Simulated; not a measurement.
# H₃O (doublet): correlated methods under varied settings at distance H1–H2 along a hydrogen transfer = 0.745 Å

Aim: run H₃O (doublet) at one geometry under a spread of methods and options, and see what each costs and gives.

Program: an electronic-structure code, Gaussian basis. Level of theory: the settings change from run to run. These are calculated values, not measurements.

23 further runs of the same task are left out: 23 set aside as unsound or not needed.

### 1 The geometry

The geometry derives from fragments relaxed apart (PBE0/def2-TZVP) and kept rigid, so it is no stationary point. A hydrogen atom is moved between rigid fragments.

4 atoms, charge 0, spin multiplicity 2.

Atoms are counted from 1 here; the program's logs count them from 0.

Bond lengths: H1–H2 0.745 Å, H2–O3 1.207 Å, O3–H4 0.973 Å. Angles: H1–H2–O3 180.0°, H2–O3–H4 105.0°.

### 2 MP2 on UHF/def2-SVPD

in.yaml

```yaml
crystal:
  periodic: [false, false, false]
  atoms:
    - {symbol: H, position_ang: [-1.797966, 0.049803, 0.000000]}
    - {symbol: H, position_ang: [-1.052966, 0.049803, 0.000000]}
    - {symbol: O, position_ang: [0.154034, 0.049803, 0.000000]}
    - {symbol: H, position_ang: [0.405893, -0.890147, 0.000000]}
basis:
  gaussian: {orbitals: def2-SVPD}
magnetization: {spin_polarized: true, initial_magnetization: 1}
correlation: {method: mp2, electrons: outside_noble_gas}
```

The run is started by

```console
$ dft run in.yaml --threads 1 --pin off --events-out ev --progress --plain --max-ram 2393MiB
```

What it wrote:

```text
Functional definition: HF
  name "HF"
  cite "Fock, Z. Phys. 61, 126 (1930) doi:10.1007/BF01340294"
  parent pbe
  exchange = exact_x
  correlation = 0
458 factors; integrals over basis functions are off by at most 1.2e-3 eV
mean field evaluation 1: about -2077.4835 eV, gradient 1.9e1 eV
mean field evaluation 2: about -2077.4844 eV, gradient 1.9e1 eV
mean field evaluation 4: about -2079.3176 eV, gradient 2.5e0 eV
mean field evaluation 8: about -2079.4215 eV, gradient 2.7e-1 eV
mean field evaluation 16: about -2078.1585 eV, gradient 4.5e-2 eV
mean field evaluation 32: about -2079.2451 eV, gradient 3.5e0 eV
mean field -2079.42456117 eV, -76.4174431383 hartree, gradient 5.9e-6 eV, S^2 0.780472; 6 other end points of the search recorded, 0 dependent functions left out
1 core orbitals not correlated: weight in the atoms' cores, before any rotation towards them, 1.000 or more for the frozen orbitals, at most 0.000 for the correlated occupied ones
reference -2079.42456117 eV, -76.4174431383 hartree; 5, 4 occupied and 41, 42 virtual orbitals, 458 factors
second order -5.77353675 eV of doubles, -0.00000000 eV of singles
Total energy: -2085.19809791 eV, -76.6296167003 hartree
```

It took 0.24 s on 1 thread of Intel Xeon 6975P-C, shared host.

From the report: ⟨S²⟩ of the determinant 0.780 (pure doublet: 0.75).

### 3 CASSCF(3,7)/6-31G

in.yaml: that of step 2 with these lines changed.

```diff
@@ -8,4 +8,6 @@
 basis:
-  gaussian: {orbitals: def2-SVPD}
-magnetization: {spin_polarized: true, initial_magnetization: 1}
-correlation: {method: mp2, electrons: outside_noble_gas}
+  gaussian: {orbitals: 6-31G}
+magnetization: {spin_polarized: false, initial_magnetization: 1}
+correlation: {active_space: {window: {electrons: 3, orbitals: 7}, states: [{multiplicity: 2, weights: [1, 1, 1]}]}}
+accuracy: high
+output: {forces: true}
```

The command is unchanged.

What it wrote (excerpt; [...] marks lines left out):

```text
Functional definition: HF
  name "HF"
  cite "Fock, Z. Phys. 61, 126 (1930) doi:10.1007/BF01340294"
  parent pbe
[...]
283 factors; integrals over basis functions are off by at most 7.7e-9 eV
[...]
mean field -2079.84127384 eV, -76.4327570466 hartree, gradient 2.2e-8 eV, S^2 0.750000; 6 other end points of the search recorded, 0 dependent functions left out
reference -2079.84127384 eV, -76.4327570466 hartree; 6, 5 occupied and 9, 10 virtual orbitals, 283 factors
state -2080.22395064 eV, -76.4468201595 hartree
state -2079.29017375 eV, -76.4125044917 hartree
state -2071.14114210 eV, -76.1130331023 hartree
[...]
Total energy: -2076.88508883 eV, -76.3241192511 hartree
Atom 0 at    -1.797966     0.049803     0.000000 Å, force    -2.409344    -0.164922    -0.000000 eV/Å
Atom 1 at    -1.052966     0.049803     0.000000 Å, force    -2.991041     0.269648     0.000000 eV/Å
Atom 2 at     0.154034     0.049803     0.000000 Å, force     4.486566     3.291649    -0.000000 eV/Å
Atom 3 at     0.405893    -0.890147     0.000000 Å, force     0.913819    -3.396375    -0.000000 eV/Å
Dipole moment:     0.052307    -0.134797    -0.000000 e Å
```

It took 0.63 s on 1 thread of Intel Xeon 6975P-C, shared host.

From the report: 147 determinants; active occupations (of the averaged states) 1.32, 1.32, 0.33, 0.01, 0.01, 0.00, 0.00.

### 4 MRCISD+Q(3,5)/def2-mTZVP

in.yaml

```yaml
crystal:
  periodic: [false, false, false]
  atoms:
    - {symbol: H, position_ang: [-1.797966, 0.049803, 0.000000]}
    - {symbol: H, position_ang: [-1.052966, 0.049803, 0.000000]}
    - {symbol: O, position_ang: [0.154034, 0.049803, 0.000000]}
    - {symbol: H, position_ang: [0.405893, -0.890147, 0.000000]}
basis:
  gaussian: {orbitals: def2-mTZVP}
magnetization: {spin_polarized: false, initial_magnetization: 1}
correlation: {method: fic_mrcisd_q, electrons: outside_noble_gas, active_space: {window: {electrons: 3, orbitals: 5}, states: [{multiplicity: 2, weights: [1, 1, 1]}, {multiplicity: 4, weights: [1]}]}}
scf: {lower_state_search: full}
```

Same command.

What it wrote (excerpt; [...] marks lines left out):

```text
Functional definition: HF
  name "HF"
  cite "Fock, Z. Phys. 61, 126 (1930) doi:10.1007/BF01340294"
  parent pbe
[...]
508 factors; integrals over basis functions are off by at most 2.1e-7 eV
[...]
mean field -2081.33792989 eV, -76.4877581421 hartree, gradient 4.6e-6 eV, S^2 0.750000; 9 other end points of the search recorded, 0 dependent functions left out
reference -2081.33792989 eV, -76.4877581421 hartree; 6, 5 occupied and 27, 28 virtual orbitals, 508 factors
state -2081.57807409 eV, -76.4965832786 hartree
state -2080.55754765 eV, -76.4590796235 hartree
state -2073.49387942 eV, -76.1994946039 hartree
contracted CI cycle   1: correlation 0.00000000 eV, 0.0000000000 hartree, residual 2.55e1 eV
contracted CI cycle   2: correlation -5.36127630 eV, -0.1970232701 hartree, residual 5.87e0 eV
contracted CI cycle   3: correlation -5.67939568 eV, -0.2087139415 hartree, residual 1.74e0 eV
[...]
contracted CI cycle   4: correlation -5.23667137 eV, -0.1924441233 hartree, residual 5.84e-1 eV
contracted CI cycle   5: correlation -5.24073632 eV, -0.1925935076 hartree, residual 2.15e-1 eV
contracted CI cycle   6: correlation -5.24142616 eV, -0.1926188586 hartree, residual 8.40e-2 eV
contracted CI cycle   7: correlation -5.24153354 eV, -0.1926228047 hartree, residual 3.54e-2 eV
contracted CI cycle   8: correlation -5.24155222 eV, -0.1926234912 hartree, residual 1.42e-2 eV
contracted CI cycle   9: correlation -5.24155529 eV, -0.1926236040 hartree, residual 5.99e-3 eV
contracted CI cycle  10: correlation -5.24155575 eV, -0.1926236210 hartree, residual 2.30e-3 eV
contracted CI cycle  11: correlation -5.24155582 eV, -0.1926236236 hartree, residual 8.06e-4 eV
contracted CI cycle  12: correlation -5.24155583 eV, -0.1926236239 hartree, residual 2.65e-4 eV
state -2074.30111460 eV, -76.2291599496 hartree; corrected -2079.95403604 eV, -76.4369009809 hartree
Total energy: -2083.24051024 eV, -76.5576766801 hartree
```

It took 1.4 s on 1 thread of Intel Xeon 6975P-C, shared host.

From the report: 24 determinants; active occupations (of the averaged states) 1.24, 1.24, 0.50, 0.01, 0.01.

### 5 MRCISD+Q(9,5)/6-31G

in.yaml

```yaml
crystal:
  periodic: [false, false, false]
  atoms:
    - {symbol: H, position_ang: [-1.797966, 0.049803, 0.000000]}
    - {symbol: H, position_ang: [-1.052966, 0.049803, 0.000000]}
    - {symbol: O, position_ang: [0.154034, 0.049803, 0.000000]}
    - {symbol: H, position_ang: [0.405893, -0.890147, 0.000000]}
basis:
  gaussian: {orbitals: 6-31G, fitting: {mean_field: def2-universal-jkfit}}
magnetization: {spin_polarized: false, initial_magnetization: 1}
correlation: {method: fic_mrcisd_q, electrons: outside_noble_gas, active_space: {window: {electrons: 9, orbitals: 5}}}
```

Launched as before.

What it wrote (excerpt; [...] marks lines left out):

```text
Functional definition: HF
  name "HF"
  cite "Fock, Z. Phys. 61, 126 (1930) doi:10.1007/BF01340294"
  parent pbe
[...]
131 factors; integrals over basis functions are off by at most 4.2e-2 eV
[...]
mean field -2079.84085612 eV, -76.4327416955 hartree, gradient 9.6e-7 eV, S^2 0.750000; 6 other end points of the search recorded, 0 dependent functions left out
reference -2079.84085612 eV, -76.4327416955 hartree; 6, 5 occupied and 9, 10 virtual orbitals, 131 factors
state -2079.84085612 eV, -76.4327416955 hartree
contracted CI cycle   1: correlation 0.00000000 eV, 0.0000000000 hartree, residual 1.78e1 eV
contracted CI cycle   2: correlation -3.37832256 eV, -0.1241510641 hartree, residual 4.18e0 eV
contracted CI cycle   3: correlation -3.63927208 eV, -0.1337407820 hartree, residual 1.21e0 eV
contracted CI cycle   4: correlation -3.66209210 eV, -0.1345794024 hartree, residual 2.78e-1 eV
contracted CI cycle   5: correlation -3.66339368 eV, -0.1346272347 hartree, residual 7.61e-2 eV
contracted CI cycle   6: correlation -3.66348752 eV, -0.1346306832 hartree, residual 1.54e-2 eV
contracted CI cycle   7: correlation -3.66349151 eV, -0.1346308297 hartree, residual 3.61e-3 eV
contracted CI cycle   8: correlation -3.66349172 eV, -0.1346308375 hartree, residual 8.01e-4 eV
state -2079.84085612 eV, -76.4327416955 hartree; corrected -2083.69398622 eV, -76.5743416152 hartree
Total energy: -2083.69398622 eV, -76.5743416152 hartree
```

Wall time 0.21 s (1 thread of Intel Xeon 6975P-C, shared host).

From the report: 4 determinants; active occupations 2.00, 2.00, 2.00, 2.00, 1.00.

### 6 CISD/6-31G

in.yaml

```yaml
crystal:
  periodic: [false, false, false]
  atoms:
    - {symbol: H, position_ang: [-1.797966, 0.049803, 0.000000]}
    - {symbol: H, position_ang: [-1.052966, 0.049803, 0.000000]}
    - {symbol: O, position_ang: [0.154034, 0.049803, 0.000000]}
    - {symbol: H, position_ang: [0.405893, -0.890147, 0.000000]}
basis:
  gaussian: {orbitals: 6-31G}
magnetization: {spin_polarized: false, initial_magnetization: 1}
correlation: {active_space: {ras: {orbitals: [4, 1, 9], electrons: 9, max_holes: 2, max_particles: 2}, fixed_orbitals: true}}
accuracy: high
```

The command is unchanged.

What it wrote:

```text
Functional definition: HF
  name "HF"
  cite "Fock, Z. Phys. 61, 126 (1930) doi:10.1007/BF01340294"
  parent pbe
  exchange = exact_x
  correlation = 0
283 factors; integrals over basis functions are off by at most 7.7e-9 eV
mean field evaluation 1: about -2078.0284 eV, gradient 2.4e1 eV
mean field evaluation 2: about -2078.0306 eV, gradient 2.4e1 eV
mean field evaluation 4: about -2079.7101 eV, gradient 2.0e0 eV
mean field evaluation 8: about -2079.8409 eV, gradient 1.2e-1 eV
mean field evaluation 16: about -2079.8413 eV, gradient 2.2e-8 eV
mean field evaluation 32: about -2079.8311 eV, gradient 2.9e-1 eV
mean field -2079.84127384 eV, -76.4327570466 hartree, gradient 2.2e-8 eV, S^2 0.750000; 6 other end points of the search recorded, 0 dependent functions left out
reference -2079.84127384 eV, -76.4327570466 hartree; 6, 5 occupied and 9, 10 virtual orbitals, 283 factors
state -2083.58275438 eV, -76.5702539203 hartree
Total energy: -2083.58275438 eV, -76.5702539203 hartree
```

Run time: 0.21 s. Hardware: 1 thread of Intel Xeon 6975P-C, shared host.

From the report: 2,036 determinants.

### 7 CCSDT on ROHF/6-31G

in.yaml: that of step 6 with these lines changed.

```diff
@@ -10,3 +10,3 @@
 magnetization: {spin_polarized: false, initial_magnetization: 1}
-correlation: {active_space: {ras: {orbitals: [4, 1, 9], electrons: 9, max_holes: 2, max_particles: 2}, fixed_orbitals: true}}
-accuracy: high
+correlation: {method: ccsdt, electrons: outside_noble_gas}
+output: {forces: true}
```

Launched as before.

What it wrote (excerpt; [...] marks lines left out):

```text
Functional definition: HF
  name "HF"
  cite "Fock, Z. Phys. 61, 126 (1930) doi:10.1007/BF01340294"
  parent pbe
[...]
268 factors; integrals over basis functions are off by at most 3.7e-8 eV
[...]
mean field -2079.84127381 eV, -76.4327570453 hartree, gradient 2.5e-6 eV, S^2 0.750000; 6 other end points of the search recorded, 0 dependent functions left out
[...]
determinant -2079.84127381 eV, -76.4327570453 hartree, with singles and doubles -2083.77943504 eV, -76.5774818013 hartree
determinant -2078.86739492 eV, -76.3969676563 hartree, with singles and doubles -2082.19588995 eV, -76.5192875926 hartree
1 core orbitals not correlated: weight in the atoms' cores, before any rotation towards them, 1.000 or more for the frozen orbitals, at most 0.000 for the correlated occupied ones
reference -2079.84127381 eV, -76.4327570453 hartree; 5, 4 occupied and 9, 10 virtual orbitals, 268 factors
second order -3.36248487 eV of doubles, -0.11688666 eV of singles
cycle   1  -3.67332674 eV  change   -1.9e-1 eV  update   6.4e-2
[...]
cycle  15  -3.98416567 eV  change    7.9e-7 eV  update   4.0e-7
[...]
Total energy: -2083.82543947 eV, -76.5791724331 hartree
Atom 0 at    -1.797966     0.049803     0.000000 Å, force    -3.485292    -0.210496     0.000000 eV/Å
Atom 1 at    -1.052966     0.049803     0.000000 Å, force     1.405421     0.239006    -0.000000 eV/Å
Atom 2 at     0.154034     0.049803     0.000000 Å, force     1.948717     0.946983    -0.000000 eV/Å
Atom 3 at     0.405893    -0.890147     0.000000 Å, force     0.131153    -0.975493     0.000000 eV/Å
Dipole moment:    -0.071443    -0.401508     0.000000 e Å
```

It took 1 s on 1 thread of Intel Xeon 6975P-C, shared host.

From the report: correlation -3.9842 eV; T1 0.036; largest double amplitude 0.06.

### 8 CASSCF(1,5)/6-31G

in.yaml: that of step 7 with these lines changed.

```diff
@@ -10,3 +10,2 @@
 magnetization: {spin_polarized: false, initial_magnetization: 1}
-correlation: {method: ccsdt, electrons: outside_noble_gas}
-output: {forces: true}
+correlation: {active_space: {window: {electrons: 1, orbitals: 5}}}
```

Same command.

What it wrote:

```text
Functional definition: HF
  name "HF"
  cite "Fock, Z. Phys. 61, 126 (1930) doi:10.1007/BF01340294"
  parent pbe
  exchange = exact_x
  correlation = 0
171 factors; integrals over basis functions are off by at most 1.0e-3 eV
mean field evaluation 1: about -2078.0284 eV, gradient 2.4e1 eV
mean field evaluation 2: about -2078.0306 eV, gradient 2.4e1 eV
mean field evaluation 4: about -2079.7100 eV, gradient 2.0e0 eV
mean field evaluation 8: about -2079.8409 eV, gradient 1.2e-1 eV
mean field evaluation 16: about -2078.8672 eV, gradient 2.1e-1 eV
mean field evaluation 32: about -2079.8391 eV, gradient 8.1e-1 eV
mean field -2079.84123421 eV, -76.4327555901 hartree, gradient 2.5e-6 eV, S^2 0.750000; 6 other end points of the search recorded, 0 dependent functions left out
reference -2079.84123421 eV, -76.4327555901 hartree; 6, 5 occupied and 9, 10 virtual orbitals, 171 factors
state -2079.84123421 eV, -76.4327555901 hartree
Total energy: -2079.84123421 eV, -76.4327555901 hartree
```

It took 0.12 s on 1 thread of Intel Xeon 6975P-C, shared host.

From the report: 5 determinants; active occupations 1.00, 0.00, 0.00, 0.00, 0.00. With so small a space the active step adds no correlation: the energy is the mean field's.

### 9 The runs in one table

Where basis and cores are those of an earlier FCI/6-31G run (-2083.8357 eV), and the state is the same kind, the miss against it is given.

| level | correlated | functions | energy (eV) | from FCI (meV) | time |
| --- | --- | --- | --- | --- | --- |
| MP2 on UHF/def2-SVPD | outside noble gas | 47 | -2085.1981 |  | 0.24 s |
| CASSCF(3,7)/6-31G (mean of several states) |  | 15 | -2076.8851 |  | 0.63 s |
| MRCISD+Q(3,5)/def2-mTZVP (mean of several states) | outside noble gas | 33 | -2083.2405 |  | 1.4 s |
| MRCISD+Q(9,5)/6-31G | outside noble gas | 15 | -2083.6940 | 141.7 | 0.21 s |
| CISD/6-31G | outside noble gas | 15 | -2083.5828 | 252.9 | 0.21 s |
| CCSDT on ROHF/6-31G | outside noble gas | 15 | -2083.8254 | 10.2 | 1 s |
| CASSCF(1,5)/6-31G |  | 15 | -2079.8412 | 3994.4 | 0.12 s |

### 10 Summary of results

| quantity | value |
| --- | --- |
| runs | 7 |
| quickest | CASSCF(1,5)/6-31G, 0.12 s |
| slowest | MRCISD+Q(3,5)/def2-mTZVP (mean of several states), 1.4 s |

Total energies in different bases, with other cores or another treatment of relativity can't be set against each other. MRCISD+Q(3,5)/def2-mTZVP (mean of several states) took 12 times as long as CASSCF(1,5)/6-31G; the jobs differ in more than the method. Among the correlated runs with a miss given, it spans +10 to +253 meV. Hartree-Fock, CASSCF and CASCI lack dynamic correlation by design.
